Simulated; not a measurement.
# HO (doublet): PBE, BLYP, r2SCAN, B97M-V, PBE0, B3LYP, wB97M-V, B2PLYP over vertical spin and charge gaps, def2-QZVPP

How well do these functionals follow the top wave-function level for HO (doublet) over vertical spin and charge gaps?

Method: def2-QZVPP, all electrons in the functionals, frozen cores in the correlation of double hybrids and RPA; program: unnamed code, Gaussian basis.

To be run: PBE, BLYP, r2SCAN, B97M-V, PBE0, B3LYP, wB97M-V, B2PLYP, at charge 0, doublet; charge 0, quartet; charge 1, singlet; charge 1, triplet.

2 further runs of the same task are left out: 2 set aside as unsound or not needed.

### 1 What is computed

The geometry is a PBE0/def2-TZVP stationary point (not a proven minimum).

2 atoms, charge 0, spin multiplicity 2.

Atoms are counted from 1 here; the program's logs count them from 0.

Bond lengths: O1–H2 0.973 Å.

No dispersion term is added; B97M-V, wB97M-V hold VV10 nonlocal correlation. B3LYP takes the VWN-RPA correlation.

The geometry shown and the zero of energy belong to the point charge 0, doublet. The yardstick, UCCSD(T), and other wave-function levels (R restricted, U unrestricted, valence and pair active spaces) come from earlier runs.

### 2 PBE, charge 0, doublet

Input file in.yaml:

```yaml
crystal:
  periodic: [false, false, false]
  atoms:
    - {symbol: O, position_ang: [0.000000, 0.000000, 0.000000]}
    - {symbol: H, position_ang: [0.000000, 0.000000, 0.973108]}
basis:
  gaussian: {orbitals: "def2-QZVPP.json"}
magnetization: {spin_polarized: true, initial_magnetization: 1}
hamiltonian: {xc: {name: PBE}}
output: {orbitals: {seedname: orbitals}}
```

Started as:

```bash
$ dft run in.yaml --threads 1 --pin off --events-out ev --progress --plain --max-ram 2393MiB
```

Output, cut to the lines that bear on the results:

```text
Functional definition: PBE
  name "PBE"
  cite "Perdew, Burke & Ernzerhof, Phys. Rev. Lett. 77, 3865 (1996) doi:10.1103/PhysRevLett.77.3865"
  parent pbe
[...]
244 factors; their error is unknown
[...]
mean field -2059.59937245 eV, -75.6888808911 hartree, gradient 4.8e-5 eV, S^2 0.752196; 1 other end points of the search recorded, 0 dependent functions left out
reference -2059.59939086 eV, -75.6888815676 hartree; 5, 4 occupied and 82, 83 virtual orbitals, 244 factors
Total energy: -2059.59939086 eV, -75.6888815676 hartree
```

Wall time 0.69 s (1 thread of Arm Neoverse V2, shared host).

From the report: ⟨S²⟩ of the determinant 0.752 (pure doublet: 0.75).

### 3 PBE, charge 0, quartet

in.yaml: that of step 2 with these lines changed.

```diff
@@ -7,3 +7,3 @@
   gaussian: {orbitals: "def2-QZVPP.json"}
-magnetization: {spin_polarized: true, initial_magnetization: 1}
+magnetization: {spin_polarized: true, initial_magnetization: 3}
 hamiltonian: {xc: {name: PBE}}
```

Same command.

Output, cut to the lines that bear on the results:

```text
Functional definition: PBE
  name "PBE"
  cite "Perdew, Burke & Ernzerhof, Phys. Rev. Lett. 77, 3865 (1996) doi:10.1103/PhysRevLett.77.3865"
  parent pbe
[...]
244 factors; their error is unknown
[...]
mean field -2051.85985879 eV, -75.4044590101 hartree, gradient 1.7e-5 eV, S^2 3.752223; 0 other end points of the search recorded, 0 dependent functions left out
reference -2051.85988321 eV, -75.4044599074 hartree; 6, 3 occupied and 81, 84 virtual orbitals, 244 factors
Total energy: -2051.85988321 eV, -75.4044599074 hartree
```

It took 0.51 s on 1 thread of Arm Neoverse V2, shared host.

From the report: ⟨S²⟩ of the determinant 3.752 (pure quartet: 3.75).

From charge 0, doublet: +746.7 kJ/mol.

### 4 PBE, charge 1, singlet

in.yaml: that of step 3 with these lines changed.

```diff
@@ -7,3 +7,4 @@
   gaussian: {orbitals: "def2-QZVPP.json"}
-magnetization: {spin_polarized: true, initial_magnetization: 3}
+total_charge: 1
+magnetization: {spin_polarized: true, initial_magnetization: 0}
 hamiltonian: {xc: {name: PBE}}
```

Launched as before.

Output, cut to the lines that bear on the results:

```text
Functional definition: PBE
  name "PBE"
  cite "Perdew, Burke & Ernzerhof, Phys. Rev. Lett. 77, 3865 (1996) doi:10.1103/PhysRevLett.77.3865"
  parent pbe
[...]
244 factors; their error is unknown
[...]
mean field -2045.56016317 eV, -75.1729494661 hartree, gradient 8.9e-6 eV, S^2 1.002658; 7 other end points of the search recorded, 0 dependent functions left out
reference -2045.56017743 eV, -75.1729499901 hartree; 4, 4 occupied and 83, 83 virtual orbitals, 244 factors
Total energy: -2045.56017743 eV, -75.1729499901 hartree
```

Run time: 2.6 s. Hardware: 1 thread of Arm Neoverse V2, shared host.

From the report: ⟨S²⟩ of the determinant 1.003 (pure singlet: 0.00). The determinant is far from a pure spin state, so its energy mixes those of several spin states (harmless only where they are near-degenerate, as at dissociation).

From charge 0, doublet: +1354.6 kJ/mol.

### 5 PBE, charge 1, triplet

in.yaml: that of step 4 with these lines changed.

```diff
@@ -8,3 +8,3 @@
 total_charge: 1
-magnetization: {spin_polarized: true, initial_magnetization: 0}
+magnetization: {spin_polarized: true, initial_magnetization: 2}
 hamiltonian: {xc: {name: PBE}}
```

Same command.

Output, cut to the lines that bear on the results:

```text
Functional definition: PBE
  name "PBE"
  cite "Perdew, Burke & Ernzerhof, Phys. Rev. Lett. 77, 3865 (1996) doi:10.1103/PhysRevLett.77.3865"
  parent pbe
[...]
244 factors; their error is unknown
[...]
mean field -2046.33610605 eV, -75.2014648409 hartree, gradient 2.6e-5 eV, S^2 2.003907; 0 other end points of the search recorded, 0 dependent functions left out
reference -2046.33612083 eV, -75.2014653839 hartree; 5, 3 occupied and 82, 84 virtual orbitals, 244 factors
Total energy: -2046.33612083 eV, -75.2014653839 hartree
```

It took 0.51 s on 1 thread of Arm Neoverse V2, shared host.

From the report: ⟨S²⟩ of the determinant 2.004 (pure triplet: 2.00).

From charge 0, doublet: +1279.7 kJ/mol.

### 6 BLYP, charge 0, doublet

Input file in.yaml:

```yaml
crystal:
  periodic: [false, false, false]
  atoms:
    - {symbol: O, position_ang: [0.000000, 0.000000, 0.000000]}
    - {symbol: H, position_ang: [0.000000, 0.000000, 0.973108]}
basis:
  gaussian: {orbitals: "def2-QZVPP.json"}
magnetization: {spin_polarized: true, initial_magnetization: 1}
hamiltonian: {xc: {name: BLYP}}
```

The command is unchanged.

Output, cut to the lines that bear on the results:

```text
Functional definition: BLYP
  name "BLYP"
  cite "Becke, Phys. Rev. A 38, 3098 (1988) doi:10.1103/PhysRevA.38.3098"
  cite "Lee, Yang & Parr, Phys. Rev. B 37, 785 (1988) doi:10.1103/PhysRevB.37.785"
[...]
244 factors; their error is unknown
[...]
mean field -2061.59766256 eV, -75.7623166980 hartree, gradient 5.6e-5 eV, S^2 0.752126; 1 other end points of the search recorded, 0 dependent functions left out
reference -2061.59783920 eV, -75.7623231895 hartree; 5, 4 occupied and 82, 83 virtual orbitals, 244 factors
Total energy: -2061.59783920 eV, -75.7623231895 hartree
```

It took 0.75 s on 1 thread of Arm Neoverse V2, shared host.

From the report: ⟨S²⟩ of the determinant 0.752 (pure doublet: 0.75).

### 7 BLYP, charge 0, quartet

in.yaml: that of step 6 with these lines changed.

```diff
@@ -7,3 +7,3 @@
   gaussian: {orbitals: "def2-QZVPP.json"}
-magnetization: {spin_polarized: true, initial_magnetization: 1}
+magnetization: {spin_polarized: true, initial_magnetization: 3}
 hamiltonian: {xc: {name: BLYP}}
```

Launched as before.

Output, cut to the lines that bear on the results:

```text
Functional definition: BLYP
  name "BLYP"
  cite "Becke, Phys. Rev. A 38, 3098 (1988) doi:10.1103/PhysRevA.38.3098"
  cite "Lee, Yang & Parr, Phys. Rev. B 37, 785 (1988) doi:10.1103/PhysRevB.37.785"
[...]
244 factors; their error is unknown
[...]
mean field -2053.76073963 eV, -75.4743150922 hartree, gradient 2.6e-5 eV, S^2 3.752182; 0 other end points of the search recorded, 0 dependent functions left out
reference -2053.76094304 eV, -75.4743225677 hartree; 6, 3 occupied and 81, 84 virtual orbitals, 244 factors
Total energy: -2053.76094304 eV, -75.4743225677 hartree
```

Wall time 0.48 s (1 thread of Arm Neoverse V2, shared host).

From the report: ⟨S²⟩ of the determinant 3.752 (pure quartet: 3.75).

From charge 0, doublet: +756.1 kJ/mol.

### 8 BLYP, charge 1, singlet

in.yaml: that of step 7 with these lines changed.

```diff
@@ -7,3 +7,4 @@
   gaussian: {orbitals: "def2-QZVPP.json"}
-magnetization: {spin_polarized: true, initial_magnetization: 3}
+total_charge: 1
+magnetization: {spin_polarized: true, initial_magnetization: 0}
 hamiltonian: {xc: {name: BLYP}}
```

Launched as before.

Output, cut to the lines that bear on the results:

```text
Functional definition: BLYP
  name "BLYP"
  cite "Becke, Phys. Rev. A 38, 3098 (1988) doi:10.1103/PhysRevA.38.3098"
  cite "Lee, Yang & Parr, Phys. Rev. B 37, 785 (1988) doi:10.1103/PhysRevB.37.785"
[...]
244 factors; their error is unknown
[...]
mean field -2047.58982741 eV, -75.2475382512 hartree, gradient 8.5e-6 eV, S^2 1.002342; 5 other end points of the search recorded, 0 dependent functions left out
reference -2047.58996031 eV, -75.2475431350 hartree; 4, 4 occupied and 83, 83 virtual orbitals, 244 factors
Total energy: -2047.58996031 eV, -75.2475431350 hartree
```

It took 2.1 s on 1 thread of Arm Neoverse V2, shared host.

From the report: ⟨S²⟩ of the determinant 1.002 (pure singlet: 0.00). The determinant is far from a pure spin state, so its energy mixes those of several spin states (harmless only where they are near-degenerate, as at dissociation).

From charge 0, doublet: +1351.6 kJ/mol.

### 9 BLYP, charge 1, triplet

in.yaml: that of step 8 with these lines changed.

```diff
@@ -8,3 +8,3 @@
 total_charge: 1
-magnetization: {spin_polarized: true, initial_magnetization: 0}
+magnetization: {spin_polarized: true, initial_magnetization: 2}
 hamiltonian: {xc: {name: BLYP}}
```

The command is unchanged.

Output, cut to the lines that bear on the results:

```text
Functional definition: BLYP
  name "BLYP"
  cite "Becke, Phys. Rev. A 38, 3098 (1988) doi:10.1103/PhysRevA.38.3098"
  cite "Lee, Yang & Parr, Phys. Rev. B 37, 785 (1988) doi:10.1103/PhysRevB.37.785"
[...]
244 factors; their error is unknown
[...]
mean field -2048.30713328 eV, -75.2738987556 hartree, gradient 2.7e-5 eV, S^2 2.003745; 0 other end points of the search recorded, 0 dependent functions left out
reference -2048.30726420 eV, -75.2739035667 hartree; 5, 3 occupied and 82, 84 virtual orbitals, 244 factors
Total energy: -2048.30726420 eV, -75.2739035667 hartree
```

Run time: 0.51 s. Hardware: 1 thread of Arm Neoverse V2, shared host.

From the report: ⟨S²⟩ of the determinant 2.004 (pure triplet: 2.00).

From charge 0, doublet: +1282.3 kJ/mol.

### 10 r2SCAN, charge 0, doublet

Input file in.yaml:

```yaml
crystal:
  periodic: [false, false, false]
  atoms:
    - {symbol: O, position_ang: [0.000000, 0.000000, 0.000000]}
    - {symbol: H, position_ang: [0.000000, 0.000000, 0.973108]}
basis:
  gaussian: {orbitals: "def2-QZVPP.json"}
magnetization: {spin_polarized: true, initial_magnetization: 1}
hamiltonian: {xc: {name: r2SCAN}}
```

Same command.

Output, cut to the lines that bear on the results:

```text
Functional definition: r2SCAN
  name "r2SCAN"
  cite "Furness, Kaplan, Ning, Perdew & Sun, J. Phys. Chem. Lett. 11, 8208 (2020) doi:10.1021/acs.jpclett.0c02405"
  cite "Furness, Kaplan, Ning, Perdew & Sun, J. Phys. Chem. Lett. 11, 9248 (2020) doi:10.1021/acs.jpclett.0c03077"
  parent r2scan
[...]
244 factors; their error is unknown
[...]
mean field -2060.86075882 eV, -75.7352359851 hartree, gradient 7.1e-5 eV, S^2 0.753788; 0 other end points of the search recorded, 0 dependent functions left out
reference -2060.86076410 eV, -75.7352361793 hartree; 5, 4 occupied and 82, 83 virtual orbitals, 244 factors
Total energy: -2060.86076410 eV, -75.7352361793 hartree
```

Wall time 1.1 s (1 thread of Arm Neoverse V2, shared host).

From the report: ⟨S²⟩ of the determinant 0.754 (pure doublet: 0.75).

### 11 r2SCAN, charge 0, quartet

in.yaml: that of step 10 with these lines changed.

```diff
@@ -7,3 +7,3 @@
   gaussian: {orbitals: "def2-QZVPP.json"}
-magnetization: {spin_polarized: true, initial_magnetization: 1}
+magnetization: {spin_polarized: true, initial_magnetization: 3}
 hamiltonian: {xc: {name: r2SCAN}}
```

Launched as before.

Output, cut to the lines that bear on the results:

```text
Functional definition: r2SCAN
  name "r2SCAN"
  cite "Furness, Kaplan, Ning, Perdew & Sun, J. Phys. Chem. Lett. 11, 8208 (2020) doi:10.1021/acs.jpclett.0c02405"
  cite "Furness, Kaplan, Ning, Perdew & Sun, J. Phys. Chem. Lett. 11, 9248 (2020) doi:10.1021/acs.jpclett.0c03077"
  parent r2scan
[...]
244 factors; their error is unknown
[...]
mean field -2053.18872235 eV, -75.4532938451 hartree, gradient 4.3e-5 eV, S^2 3.754394; 0 other end points of the search recorded, 0 dependent functions left out
reference -2053.18873142 eV, -75.4532941785 hartree; 6, 3 occupied and 81, 84 virtual orbitals, 244 factors
Total energy: -2053.18873142 eV, -75.4532941785 hartree
```

Run time: 1.1 s. Hardware: 1 thread of Arm Neoverse V2, shared host.

From the report: ⟨S²⟩ of the determinant 3.754 (pure quartet: 3.75).

From charge 0, doublet: +740.2 kJ/mol.

### 12 r2SCAN, charge 1, singlet

in.yaml: that of step 11 with these lines changed.

```diff
@@ -7,3 +7,4 @@
   gaussian: {orbitals: "def2-QZVPP.json"}
-magnetization: {spin_polarized: true, initial_magnetization: 3}
+total_charge: 1
+magnetization: {spin_polarized: true, initial_magnetization: 0}
 hamiltonian: {xc: {name: r2SCAN}}
```

Same command.

Output, cut to the lines that bear on the results:

```text
Functional definition: r2SCAN
  name "r2SCAN"
  cite "Furness, Kaplan, Ning, Perdew & Sun, J. Phys. Chem. Lett. 11, 8208 (2020) doi:10.1021/acs.jpclett.0c02405"
  cite "Furness, Kaplan, Ning, Perdew & Sun, J. Phys. Chem. Lett. 11, 9248 (2020) doi:10.1021/acs.jpclett.0c03077"
  parent r2scan
[...]
244 factors; their error is unknown
[...]
mean field -2047.02942554 eV, -75.2269438621 hartree, gradient 2.1e-5 eV, S^2 1.005395; 4 other end points of the search recorded, 0 dependent functions left out
reference -2047.02943004 eV, -75.2269440276 hartree; 4, 4 occupied and 83, 83 virtual orbitals, 244 factors
Total energy: -2047.02943004 eV, -75.2269440276 hartree
```

Run time: 4.5 s. Hardware: 1 thread of Arm Neoverse V2, shared host.

From the report: ⟨S²⟩ of the determinant 1.005 (pure singlet: 0.00). The determinant is far from a pure spin state, so its energy mixes those of several spin states (harmless only where they are near-degenerate, as at dissociation).

From charge 0, doublet: +1334.5 kJ/mol.

### 13 r2SCAN, charge 1, triplet

in.yaml: that of step 12 with these lines changed.

```diff
@@ -8,3 +8,3 @@
 total_charge: 1
-magnetization: {spin_polarized: true, initial_magnetization: 0}
+magnetization: {spin_polarized: true, initial_magnetization: 2}
 hamiltonian: {xc: {name: r2SCAN}}
```

Launched as before.

Output, cut to the lines that bear on the results:

```text
Functional definition: r2SCAN
  name "r2SCAN"
  cite "Furness, Kaplan, Ning, Perdew & Sun, J. Phys. Chem. Lett. 11, 8208 (2020) doi:10.1021/acs.jpclett.0c02405"
  cite "Furness, Kaplan, Ning, Perdew & Sun, J. Phys. Chem. Lett. 11, 9248 (2020) doi:10.1021/acs.jpclett.0c03077"
  parent r2scan
[...]
244 factors; their error is unknown
[...]
mean field -2047.74351071 eV, -75.2531860082 hartree, gradient 8.9e-5 eV, S^2 2.006760; 0 other end points of the search recorded, 0 dependent functions left out
reference -2047.74351527 eV, -75.2531861757 hartree; 5, 3 occupied and 82, 84 virtual orbitals, 244 factors
Total energy: -2047.74351527 eV, -75.2531861757 hartree
```

It took 1.1 s on 1 thread of Arm Neoverse V2, shared host.

From the report: ⟨S²⟩ of the determinant 2.007 (pure triplet: 2.00).

From charge 0, doublet: +1265.6 kJ/mol.

(Continued in part 2 of 3.)
